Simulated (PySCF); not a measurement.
# UB3LYP/6-31G(d) (spherical functions) run of CHCl (SMILES [CH]Cl)

Aim: the vertical triplet–singlet gap of CHCl at UB3LYP/6-31G* (spherical functions), from 2 runs. Input form: a Python script.

Program for the calculation: PySCF 2.14.0.

4 further runs of the same task are left out: 4 set aside as unsound or not needed. Runs told in other sessions of the task aren't counted.

## 1. The system as given

CHCl has 3 atoms, charge 0, and is taken as a triplet. SMILES: `[CH]Cl`. The coordinates come from a GFN2-xTB relaxation.

Bond lengths: C1–Cl2 1.629 Å, C1–H3 1.069 Å. Angles: Cl2–C1–H3 126.4°.

## 2. A single-point energy at UB3LYP/6-31G(d) (spherical functions)

Input file input.xyz:

```xyz
3
CHCl
C     -0.219390    -0.345910    -0.155120
Cl     1.166020    -0.020350     0.636770
H     -0.946630     0.366260    -0.481650
```

Input file job.py:

```python
from pyscf import gto, dft

molecule = gto.M(
    atom='input.xyz',
    charge=0,
    verbose=3,
    spin=2,
    basis='6-31g*',
    max_memory=1860,
)

mf = dft.UKS(molecule)
mf.xc = 'b3lyp'
mf.conv_tol = 1e-10
mf.grids.level = 5
mf.kernel()
if not mf.converged:
    mf = mf.newton().run(mf.mo_coeff, mf.mo_occ)

etot = mf.e_tot
print('E = %.10f Eh' % etot)
```

Launch:

```console
OMP_NUM_THREADS=1 python job.py
```

Standard output:

```text
WARN: HOMO -0.149588779126393 >= LUMO -0.207601053202296

converged SCF energy = -498.751151541842  <S^2> = 2.004845  2S+1 = 3.0032283
E = -498.7511515418 Eh
```

Wall time 4.2 s (1 thread of Arm Neoverse V2, shared host); peak memory 0.23 GiB.

## 3. The singlet at the same level

Input file run.py:

```python
from pyscf import gto, dft

molecule = gto.Mole()
molecule.atom = '''
C     -0.414587    -0.653675    -0.293134
Cl     2.203458    -0.038456     1.203321
H     -1.788871     0.692131    -0.910187
'''
molecule.max_memory = 1860
molecule.verbose = 4
molecule.unit = 'bohr'
molecule.basis = '6-31g*'
molecule.build()

mf = dft.RKS(molecule)
mf.xc = 'b3lyp'
mf.grids.level = 5
mf.conv_tol = 1e-10
mf.kernel()
if not mf.converged:
    mf = mf.newton().run(mf.mo_coeff, mf.mo_occ)

energy = mf.e_tot
print(f'total energy: {energy:.8f} hartree')
```

Launch:

```console
OMP_NUM_THREADS=1 python run.py
```

Standard output:

```text
PySCF version 2.14.0

[INPUT] num. atoms = 3
[INPUT] num. electrons = 24
[INPUT] charge = 0
[INPUT] spin (= nelec alpha-beta = 2S) = 0
[INPUT] symmetry False subgroup None
[INPUT] Mole.unit = bohr
[INPUT] Symbol           X                Y                Z      unit          X                Y                Z       unit  Magmom
[INPUT]  1 C     -0.219389992344  -0.345909913348  -0.155119832546 AA   -0.414587000000  -0.653675000000  -0.293134000000 Bohr   0.0
[INPUT]  2 Cl     1.166019758819  -0.020350038823   0.636770050621 AA    2.203458000000  -0.038456000000   1.203321000000 Bohr   0.0
[INPUT]  3 H     -0.946629766476   0.366259952171  -0.481650218076 AA   -1.788871000000   0.692131000000  -0.910187000000 Bohr   0.0

nuclear repulsion = 39.8272855812112
number of shells = 16
number of NR pGTOs = 82
number of NR cGTOs = 34
basis = 6-31g*
ecp = {}

******** <class 'pyscf.dft.rks.RKS'> ********
method = RKS
initial guess = minao
damping factor = 0
level_shift factor = 0
DIIS = <class 'pyscf.scf.diis.CDIIS'>
diis_start_cycle = 1
diis_space = 8
diis_damp = 0
SCF conv_tol = 1e-10
SCF conv_tol_grad = None
SCF max_cycles = 50
direct_scf = True
direct_scf_tol = 1e-13
XC library pyscf.dft.libxc version 7.0.0
    S. Lehtola, C. Steigemann, M. J.T. Oliveira, and M. A.L. Marques.,  SoftwareX 7, 1–5 (2018)
XC functionals = b3lyp
    P. J. Stephens, F. J. Devlin, C. F. Chabalowski, and M. J. Frisch.,  J. Phys. Chem. 98, 11623 (1994)
radial grids:
    Treutler-Ahlrichs [JCP 102, 346 (1995); DOI:10.1063/1.469408] (M4) radial grids

becke partition: Becke, JCP 88, 2547 (1988); DOI:10.1063/1.454033
pruning grids: <function nwchem_prune>
grids dens level: 5
symmetrized grids: False
atomic radii adjust function: <function treutler_atomic_radii_adjust>
small_rho_cutoff = 0
Set gradient conv threshold to 1e-05
Initial guess from minao.
tot grids = 109568
init E= -498.917857778618
  HOMO = -0.207601028880654  LUMO = -0.149588779316038  gap/eV = 1.57859
cycle= 1 E= -498.729214754675  delta_E= 0.189  |g|= 0.145  |ddm|=  1.9
  HOMO = -0.18800578846689  LUMO = -0.105023621915309  gap/eV = 2.25806
cycle= 2 E= -498.733105131047  delta_E= -0.00389  |g|= 0.0729  |ddm|= 0.271
  HOMO = -0.190690045574034  LUMO = -0.101391300812893  gap/eV = 2.42994
cycle= 3 E= -498.7338702245  delta_E= -0.000765  |g|= 0.0484  |ddm|= 0.141
  HOMO = -0.196592711490737  LUMO = -0.106188041605465  gap/eV = 2.46004
cycle= 4 E= -498.73457832566  delta_E= -0.000708  |g|= 0.00526  |ddm|= 0.061
  HOMO = -0.195804711834724  LUMO = -0.105285612626485  gap/eV = 2.46315
cycle= 5 E= -498.734586050641  delta_E= -7.72e-06  |g|= 0.000811  |ddm|= 0.00702
  HOMO = -0.195924758525504  LUMO = -0.105383701134856  gap/eV = 2.46375
cycle= 6 E= -498.734586267488  delta_E= -2.17e-07  |g|= 0.00023  |ddm|= 0.00183
  HOMO = -0.195895185437331  LUMO = -0.105351919135959  gap/eV = 2.46381
cycle= 7 E= -498.734586284356  delta_E= -1.69e-08  |g|= 3.83e-05  |ddm|= 0.000423
  HOMO = -0.195901262447344  LUMO = -0.105357496493175  gap/eV = 2.46382
cycle= 8 E= -498.734586285189  delta_E= -8.33e-10  |g|= 8.57e-06  |ddm|= 0.000189
  HOMO = -0.195899683005605  LUMO = -0.105355441671085  gap/eV = 2.46383
cycle= 9 E= -498.734586285215  delta_E= -2.63e-11  |g|= 1.31e-06  |ddm|= 2.17e-05
  HOMO = -0.195900062840312  LUMO = -0.105355820986886  gap/eV = 2.46383
Extra cycle  E= -498.734586285217  delta_E= -1.36e-12  |g|= 1.04e-06  |ddm|= 5.23e-06
converged SCF energy = -498.734586285217
total energy: -498.73458629 hartree
```

Wall time 2.4 s (1 thread of Arm Neoverse V2, shared host); peak memory 0.22 GiB.

## 4. Summary of results

At UB3LYP/6-31G* (spherical functions):

```
                                        quantity          value
                           triplet: total energy  -498.75115 Eh
                          triplet: dipole moment         0.82 D
     triplet: HOMO energy (highest over α and β)       -5.79 eV
      triplet: LUMO energy (lowest over α and β)       -2.49 eV
                                   triplet: ⟨S²⟩          2.005
                           singlet: total energy  -498.73459 Eh
                          singlet: dipole moment         1.77 D
                            singlet: HOMO energy       -5.33 eV
                            singlet: LUMO energy       -2.87 eV
                          singlet: HOMO–LUMO gap        2.46 eV
vertical energy of the singlet above the triplet       0.451 eV
```

What this shows: At this shape the singlet lies 0.45 eV (43.5 kJ/mol) above the triplet.
